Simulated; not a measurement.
Task: TiAl (L1₀ or tetragonal B2, P4/mmm) is relaxed with DFT-r²SCAN with PAW potentials. What lattice parameters of the conventional cell result?

Result: a = 2.810 Å, c = 4.067 Å.

Measured, for comparison: c (Å) 4.077 [temperature not stated; as given in Rajendra R. Zope, Y. Mishin, Physical review. B, Condensed matter (2003), arXiv:cond-mat/0306298] against 4.067. The calculation is for a static lattice.

The cell was relaxed with r²SCAN under the symmetry of its start; of distortions, only those at the zone centre were tested. The run is not spin-polarised. Axis ratios of metals converge slowly with the k-mesh, so a and c are less sure than the volume.

Potentials: the earlier of the program's two PAW sets. The files were generated under PBE; for other functionals the program regenerates the frozen cores, and for LDA and PBEsol the local potential too.
